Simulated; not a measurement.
# AlH₄ (doublet): from Hartree-Fock to the top rungs at distance Al1–H4 along a hydrogen transfer = 1.967 Å, cc-pVDZ, part 2 of 2

Gaussian basis; cc-pVDZ, core rule «outside noble gas», up to 5 orbitals frozen. The steps go on from the part before.

## (10) CCSDTQ on UHF

File in.yaml:

```yaml
crystal:
  periodic: [false, false, false]
  atoms:
    - {symbol: Al, position_ang: [-0.109791, 0.000000, 0.000000]}
    - {symbol: H, position_ang: [-0.902715, 1.373384, 0.000000]}
    - {symbol: H, position_ang: [-0.902714, -1.373384, 0.000000]}
    - {symbol: H, position_ang: [1.857209, 0.000000, 0.000000]}
    - {symbol: H, position_ang: [2.887209, 0.000000, 0.000000]}
basis:
  gaussian: {orbitals: cc-pVDZ}
magnetization: {spin_polarized: true, initial_magnetization: 1}
correlation: {method: ccsdtq, electrons: outside_noble_gas}
```

Started as:

```console
dft run in.yaml --threads 2 --pin off --events-out ev --progress --plain --max-ram 16896MiB --backend cuda --devices 0, --max-vram 18GiB
```

Output:

```text
Functional definition: HF
  name "HF"
  cite "Fock, Z. Phys. 61, 126 (1930) doi:10.1007/BF01340294"
  parent pbe
  exchange = exact_x
  correlation = 0
675 factors; integrals over basis functions are off by at most 2.3e-7 eV
mean field evaluation 1: about -6641.9197 eV, gradient 6.7e0 eV
mean field evaluation 2: about -6641.9360 eV, gradient 6.7e0 eV
mean field evaluation 4: about -6642.6546 eV, gradient 1.1e0 eV
mean field evaluation 8: about -6642.6942 eV, gradient 2.3e-3 eV
mean field evaluation 16: about -6642.6675 eV, gradient 1.8e-1 eV
mean field evaluation 32: about -6640.8802 eV, gradient 6.3e-3 eV
mean field -6642.69422322 eV, -244.1145101236 hartree, gradient 5.7e-6 eV, S^2 0.791816; 1 other end points of the search recorded, 0 dependent functions left out
determinant -6642.69422322 eV, -244.1145101236 hartree, with singles and doubles -6645.84073257 eV, -244.2301422093 hartree
determinant -6640.88024795 eV, -244.0478477617 hartree, with singles and doubles -6644.34859654 eV, -244.1753072216 hartree
5 core orbitals not correlated: weight in the atoms' cores, before any rotation towards them, 1.000 or more for the frozen orbitals, at most 0.000 for the correlated occupied ones
reference -6642.69422322 eV, -244.1145101236 hartree; 4, 3 occupied and 29, 30 virtual orbitals, 675 factors
second order -2.32598519 eV of doubles, -0.00000000 eV of singles
cycle   1  -2.86430848 eV  change   -5.4e-1 eV  update   6.3e-2
cycle   2  -3.16729002 eV  change   -3.0e-1 eV  update   3.1e-2
cycle   3  -3.19932431 eV  change   -3.2e-2 eV  update   1.3e-2
cycle   4  -3.20994418 eV  change   -1.1e-2 eV  update   5.3e-3
cycle   5  -3.21081856 eV  change   -8.7e-4 eV  update   2.3e-3
cycle   6  -3.21067938 eV  change    1.4e-4 eV  update   9.7e-4
cycle   7  -3.21118315 eV  change   -5.0e-4 eV  update   4.5e-4
cycle   8  -3.21138559 eV  change   -2.0e-4 eV  update   1.9e-4
cycle   9  -3.21127972 eV  change    1.1e-4 eV  update   7.6e-5
cycle  10  -3.21125315 eV  change    2.7e-5 eV  update   3.0e-5
cycle  11  -3.21124921 eV  change    3.9e-6 eV  update   1.3e-5
cycle  12  -3.21125371 eV  change   -4.5e-6 eV  update   5.7e-6
cycle  13  -3.21125734 eV  change   -3.6e-6 eV  update   2.5e-6
cycle  14  -3.21125589 eV  change    1.4e-6 eV  update   1.1e-6
cycle  15  -3.21125479 eV  change    1.1e-6 eV  update   5.6e-7
cycle  16  -3.21125438 eV  change    4.1e-7 eV  update   3.1e-7
Total energy: -6645.90547761 eV, -244.2325215455 hartree
```

Run time: 11 s. Hardware: 1 × H100 (card shared with other runs) with 2 threads of AMD EPYC 7R13, shared host; peak host memory 0.86 GiB.

From the report: ⟨S²⟩ of the determinant 0.792 (pure doublet: 0.75); correlation -3.2113 eV; T1 0.022; largest double amplitude 0.05.

## (11) CASSCF and MRCISD+Q, 3 electrons in 3 orbitals

Changes to in.yaml since step 10:

```diff
@@ -10,3 +10,3 @@
   gaussian: {orbitals: cc-pVDZ}
-magnetization: {spin_polarized: true, initial_magnetization: 1}
-correlation: {method: ccsdtq, electrons: outside_noble_gas}
+magnetization: {spin_polarized: false, initial_magnetization: 1}
+correlation: {method: fic_mrcisd_q, electrons: outside_noble_gas, active_space: {window: {electrons: 3, orbitals: 3}}}
```

Started as:

```console
dft run in.yaml --threads 1 --pin off --events-out ev --progress --plain --max-ram 2816MiB --backend cpu
```

Output:

```text
Functional definition: HF
  name "HF"
  cite "Fock, Z. Phys. 61, 126 (1930) doi:10.1007/BF01340294"
  parent pbe
  exchange = exact_x
  correlation = 0
352 factors; integrals over basis functions are off by at most 1.2e-3 eV
mean field evaluation 1: about -6641.9096 eV, gradient 7.5e0 eV
mean field evaluation 2: about -6641.9257 eV, gradient 7.6e0 eV
mean field evaluation 4: about -6642.4733 eV, gradient 4.2e-1 eV
mean field evaluation 8: about -6642.4759 eV, gradient 7.7e-4 eV
mean field -6642.47592595 eV, -244.1064878467 hartree, gradient 3.9e-6 eV, S^2 0.750000; 0 other end points of the search recorded, 0 dependent functions left out
reference -6642.47592595 eV, -244.1064878467 hartree; 9, 8 occupied and 29, 30 virtual orbitals, 352 factors
state -6643.19430349 eV, -244.1328877343 hartree
contracted CI cycle   1: correlation 0.00000000 eV, 0.0000000000 hartree, residual 1.19e1 eV
contracted CI cycle   2: correlation -2.48154133 eV, -0.0911949618 hartree, residual 1.96e0 eV
contracted CI cycle   3: correlation -2.55594891 eV, -0.0939293900 hartree, residual 5.27e-1 eV
contracted CI cycle   4: correlation -2.56251592 eV, -0.0941707231 hartree, residual 1.85e-1 eV
contracted CI cycle   5: correlation -2.56326798 eV, -0.0941983608 hartree, residual 7.02e-2 eV
contracted CI cycle   6: correlation -2.56336845 eV, -0.0942020531 hartree, residual 2.67e-2 eV
contracted CI cycle   7: correlation -2.56338393 eV, -0.0942026217 hartree, residual 9.66e-3 eV
contracted CI cycle   8: correlation -2.56338578 eV, -0.0942026900 hartree, residual 3.30e-3 eV
contracted CI cycle   9: correlation -2.56338600 eV, -0.0942026980 hartree, residual 1.04e-3 eV
state -6643.19430349 eV, -244.1328877343 hartree; corrected -6645.91506884 eV, -244.2328740170 hartree
Total energy: -6645.91506884 eV, -244.2328740170 hartree
```

Wall time 0.49 s (1 thread of AMD EPYC 7R13, shared host).

From the report: 9 determinants; active occupations 1.96, 1.00, 0.04.

## (12) CASSCF and NEVPT2, 3 electrons in 3 orbitals

Changes to in.yaml since step 11:

```diff
@@ -11,2 +11,2 @@
 magnetization: {spin_polarized: false, initial_magnetization: 1}
-correlation: {method: fic_mrcisd_q, electrons: outside_noble_gas, active_space: {window: {electrons: 3, orbitals: 3}}}
+correlation: {method: sc_nevpt2, electrons: outside_noble_gas, active_space: {window: {electrons: 3, orbitals: 3}}}
```

Same command.

Output:

```text
Functional definition: HF
  name "HF"
  cite "Fock, Z. Phys. 61, 126 (1930) doi:10.1007/BF01340294"
  parent pbe
  exchange = exact_x
  correlation = 0
352 factors; integrals over basis functions are off by at most 1.2e-3 eV
mean field evaluation 1: about -6641.9096 eV, gradient 7.5e0 eV
mean field evaluation 2: about -6641.9257 eV, gradient 7.6e0 eV
mean field evaluation 4: about -6642.4733 eV, gradient 4.2e-1 eV
mean field evaluation 8: about -6642.4759 eV, gradient 7.7e-4 eV
mean field -6642.47592595 eV, -244.1064878467 hartree, gradient 3.9e-6 eV, S^2 0.750000; 0 other end points of the search recorded, 0 dependent functions left out
reference -6642.47592595 eV, -244.1064878467 hartree; 9, 8 occupied and 29, 30 virtual orbitals, 352 factors
state -6643.19430349 eV, -244.1328877343 hartree
state -6643.19430349 eV, -244.1328877343 hartree; corrected -6645.15459018 eV, -244.2049269416 hartree
Total energy: -6645.15459018 eV, -244.2049269416 hartree
```

It took 0.34 s on 1 thread of AMD EPYC 7R13, shared host.

From the report: 9 determinants; active occupations 1.96, 1.00, 0.04.

## (13) CASSCF and MRCISD+Q, 7 electrons in 8 orbitals

Changes to in.yaml since step 12:

```diff
@@ -11,2 +11,2 @@
 magnetization: {spin_polarized: false, initial_magnetization: 1}
-correlation: {method: sc_nevpt2, electrons: outside_noble_gas, active_space: {window: {electrons: 3, orbitals: 3}}}
+correlation: {method: fic_mrcisd_q, electrons: outside_noble_gas, active_space: {window: {electrons: 7, orbitals: 8}, shells: [{species: Al, l: s, shell: 3}, {species: Al, l: p, shell: 3}, {species: H, l: s, shell: 1}]}}
```

Same command.

Output:

```text
Functional definition: HF
  name "HF"
  cite "Fock, Z. Phys. 61, 126 (1930) doi:10.1007/BF01340294"
  parent pbe
  exchange = exact_x
  correlation = 0
675 factors; integrals over basis functions are off by at most 2.3e-7 eV
mean field evaluation 1: about -6641.9096 eV, gradient 7.5e0 eV
mean field evaluation 2: about -6641.9257 eV, gradient 7.6e0 eV
mean field evaluation 4: about -6642.4734 eV, gradient 4.3e-1 eV
mean field evaluation 8: about -6642.4760 eV, gradient 7.7e-4 eV
mean field -6642.47596648 eV, -244.1064893361 hartree, gradient 4.0e-6 eV, S^2 0.750000; 0 other end points of the search recorded, 0 dependent functions left out
reference -6642.47596648 eV, -244.1064893361 hartree; 9, 8 occupied and 29, 30 virtual orbitals, 675 factors
state -6644.05776501 eV, -244.1646193601 hartree
contracted CI cycle   1: correlation 0.00000000 eV, 0.0000000000 hartree, residual 1.02e1 eV
contracted CI cycle   2: correlation -1.68597128 eV, -0.0619583017 hartree, residual 2.09e0 eV
contracted CI cycle   3: correlation -1.76681193 eV, -0.0649291407 hartree, residual 5.31e-1 eV
contracted CI cycle   4: correlation -1.77156859 eV, -0.0651039449 hartree, residual 1.16e-1 eV
contracted CI cycle   5: correlation -1.77180391 eV, -0.0651125927 hartree, residual 3.00e-2 eV
contracted CI cycle   6: correlation -1.77182011 eV, -0.0651131881 hartree, residual 8.04e-3 eV
contracted CI cycle   7: correlation -1.77182128 eV, -0.0651132309 hartree, residual 2.22e-3 eV
contracted CI cycle   8: correlation -1.77182137 eV, -0.0651132343 hartree, residual 6.48e-4 eV
state -6644.05776501 eV, -244.1646193601 hartree; corrected -6645.89853066 eV, -244.2322662499 hartree
Total energy: -6645.89853066 eV, -244.2322662499 hartree
Checks for a lower state left out: starts, orbital_swaps
```

It took 2.7 s on 1 thread of AMD EPYC 7R13, shared host; peak memory 0.26 GiB.

From the report: 990 determinants; active occupations 1.98, 1.97, 1.96, 1.00, 0.05, 0.02, 0.02, 0.01.

## (14) CASSCF and NEVPT2, 7 electrons in 8 orbitals

Changes to in.yaml since step 13:

```diff
@@ -11,2 +11,2 @@
 magnetization: {spin_polarized: false, initial_magnetization: 1}
-correlation: {method: fic_mrcisd_q, electrons: outside_noble_gas, active_space: {window: {electrons: 7, orbitals: 8}, shells: [{species: Al, l: s, shell: 3}, {species: Al, l: p, shell: 3}, {species: H, l: s, shell: 1}]}}
+correlation: {method: sc_nevpt2, electrons: outside_noble_gas, active_space: {window: {electrons: 7, orbitals: 8}, shells: [{species: Al, l: s, shell: 3}, {species: Al, l: p, shell: 3}, {species: H, l: s, shell: 1}]}}
```

Launched as before.

Output:

```text
Functional definition: HF
  name "HF"
  cite "Fock, Z. Phys. 61, 126 (1930) doi:10.1007/BF01340294"
  parent pbe
  exchange = exact_x
  correlation = 0
675 factors; integrals over basis functions are off by at most 2.3e-7 eV
mean field evaluation 1: about -6641.9096 eV, gradient 7.5e0 eV
mean field evaluation 2: about -6641.9257 eV, gradient 7.6e0 eV
mean field evaluation 4: about -6642.4734 eV, gradient 4.3e-1 eV
mean field evaluation 8: about -6642.4760 eV, gradient 7.7e-4 eV
mean field -6642.47596648 eV, -244.1064893361 hartree, gradient 4.0e-6 eV, S^2 0.750000; 0 other end points of the search recorded, 0 dependent functions left out
reference -6642.47596648 eV, -244.1064893361 hartree; 9, 8 occupied and 29, 30 virtual orbitals, 675 factors
state -6644.05776501 eV, -244.1646193601 hartree
state -6644.05776501 eV, -244.1646193601 hartree; corrected -6645.30354444 eV, -244.2104009096 hartree
Total energy: -6645.30354444 eV, -244.2104009096 hartree
Checks for a lower state left out: starts, orbital_swaps
```

Run time: 1.9 s. Hardware: 1 thread of AMD EPYC 7R13, shared host.

From the report: 990 determinants; active occupations 1.98, 1.97, 1.96, 1.00, 0.05, 0.02, 0.02, 0.01.

## (15) Full CI

Changes to in.yaml since step 14:

```diff
@@ -11,2 +11,2 @@
 magnetization: {spin_polarized: false, initial_magnetization: 1}
-correlation: {method: sc_nevpt2, electrons: outside_noble_gas, active_space: {window: {electrons: 7, orbitals: 8}, shells: [{species: Al, l: s, shell: 3}, {species: Al, l: p, shell: 3}, {species: H, l: s, shell: 1}]}}
+correlation: {method: fci, electrons: outside_noble_gas}
```

Started as:

```console
dft run in.yaml --threads 2 --pin off --events-out ev --progress --plain --max-ram 16896MiB --backend cuda --devices 0, --max-vram 18GiB
```

Output:

```text
Functional definition: HF
  name "HF"
  cite "Fock, Z. Phys. 61, 126 (1930) doi:10.1007/BF01340294"
  parent pbe
  exchange = exact_x
  correlation = 0
675 factors; integrals over basis functions are off by at most 2.3e-7 eV
mean field evaluation 1: about -6641.9096 eV, gradient 7.5e0 eV
mean field evaluation 2: about -6641.9257 eV, gradient 7.6e0 eV
mean field evaluation 4: about -6642.4735 eV, gradient 4.3e-1 eV
mean field evaluation 8: about -6642.4760 eV, gradient 7.7e-4 eV
mean field -6642.47596648 eV, -244.1064893361 hartree, gradient 4.0e-6 eV, S^2 0.750000; 0 other end points of the search recorded, 0 dependent functions left out
mean field evaluation 16: about -6642.6546 eV, gradient 1.1e0 eV
5 core orbitals not correlated: weight in the atoms' cores, before any rotation towards them, 1.000 or more for the frozen orbitals, at most 0.000 for the correlated occupied ones
reference -6642.47596648 eV, -244.1064893361 hartree; 4, 3 occupied and 29, 30 virtual orbitals, 675 factors
state -6645.90532649 eV, -244.2325159921 hartree
Total energy: -6645.90532649 eV, -244.2325159921 hartree
```

Run time: 8.5 s. Hardware: 1 × H100 (card shared with other runs) with 2 threads of AMD EPYC 7R13, shared host; peak host memory 0.88 GiB.

From the report: 55,991,320 determinants, symmetry A1.

## (16) Natural occupations

Natural occupations of the FCI state about the gap (report; correlated orbitals 1 to 10): 1.956, 1.948, 1.944, 0.990, 0.041, 0.023, 0.020, 0.015, 0.009, 0.008. The count of effectively unpaired electrons, Σ n²(2 − n)², is 1.04; a single determinant of this spin has 1.

## (17) Misses and costs

The yardstick is full CI for this spin, exact in this basis with these frozen cores. Rows without a time come out of other runs: HF, MP2 and CCSD of CCSD(T), CCSDT of CCSDT(Q), CASSCF and MRCISD of the multireference runs.

| method | energy from the lowest RHF (meV) | from FCI (meV) | time |
| --- | --- | --- | --- |
| RHF | 0.0 | +3429.4 |  |
| UHF | -218.3 | +3211.1 |  |
| RMP2 | -2559.7 | +869.7 |  |
| UMP2 | -2544.2 | +885.2 |  |
| CISD | -3211.1 | +218.3 | 0.58 s |
| RCCSD | -3363.0 | +66.4 |  |
| UCCSD | -3365.1 | +64.3 |  |
| RCCSD(T) | -3411.3 | +18.1 | 0.88 s |
| UCCSD(T) | -3410.2 | +19.2 | 0.79 s |
| BCCD(T) | -3411.1 | +18.3 | 0.91 s |
| RCCSDT | -3427.7 | +1.7 |  |
| UCCSDT | -3427.8 | +1.6 |  |
| RCCSDT(Q) | -3429.0 | +0.4 | 4.5 s |
| UCCSDT(Q) | -3429.1 | +0.3 | 4.2 s |
| RCCSDTQ | -3429.4 | 0.0 | 15 s (GPU) |
| UCCSDTQ | -3429.6 | -0.2 | 11 s (GPU) |
| CASSCF pair | -718.4 | +2711.0 |  |
| NEVPT2 pair | -2678.7 | +750.7 | 0.34 s |
| MRCISD pair | -3281.8 | +147.6 |  |
| MRCISD+Q pair | -3439.1 | -9.7 | 0.49 s |
| CASSCF valence | -1581.8 | +1847.6 |  |
| NEVPT2 valence | -2827.6 | +601.8 | 1.9 s |
| MRCISD valence | -3353.7 | +75.7 |  |
| MRCISD+Q valence | -3422.6 | +6.8 | 2.7 s |
| FCI | -3429.4 | 0 | 8.5 s (GPU) |

Some runs used a GPU and others CPU threads alone; cost is compared among the CPU runs only.

Among the levels timed on like hardware, those that no quicker one beats, quickest first: NEVPT2 pair (0.34 s, +750.7 meV); MRCISD+Q pair (0.49 s, -9.7 meV); MRCISD+Q valence (2.7 s, +6.8 meV); UCCSDT(Q) (4.2 s, +0.3 meV).

## (18) What came out

What follows sums up all 2 parts.

```
                         quantity                                                                                                                 value
         FCI below the RHF energy                                                                                                            -3.4294 eV
                    RMP2 from FCI                                                                                                            +869.7 meV
                    UMP2 from FCI                                                                                                            +885.2 meV
                   RCCSD from FCI                                                                                                             +66.4 meV
                RCCSD(T) from FCI                                                                                                             +18.1 meV
                UCCSD(T) from FCI                                                                                                             +19.2 meV
               RCCSDT(Q) from FCI                                                                                                              +0.4 meV
               UCCSDT(Q) from FCI                                                                                                              +0.3 meV
             NEVPT2 pair from FCI                                                                                                            +750.7 meV
           MRCISD+Q pair from FCI                                                                                                              -9.7 meV
          NEVPT2 valence from FCI                                                                                                            +601.8 meV
levels within 1 kcal/mol (43 meV)  RCCSD(T), UCCSD(T), BCCD(T), RCCSDT, UCCSDT, RCCSDT(Q), UCCSDT(Q), RCCSDTQ, UCCSDTQ, MRCISD+Q pair, MRCISD+Q valence
                    T1 diagnostic                                                                                                                 0.025
   effectively unpaired electrons                                                                                                                  1.04
```

In words: RCCSD(T) lands +18.1 meV from the yardstick (0.5 % of the correlation energy). MRCISD+Q pair falls below full CI: the +Q correction isn't variational, and the cores differ from full CI's. One determinant dominates. Of the multireference levels listed MRCISD+Q valence comes nearest in total energy (+6.8 meV), which doesn't show that its space is the better one. These misses are within one basis, not against nature; the frozen cores of restricted and unrestricted runs differ, which can shift their rows.

For cost: UCCSDT(Q) gets within 0.3 meV in 4.2 s; the quickest level in the cost chart, NEVPT2 pair, takes 0.34 s and misses by 750.7 meV.
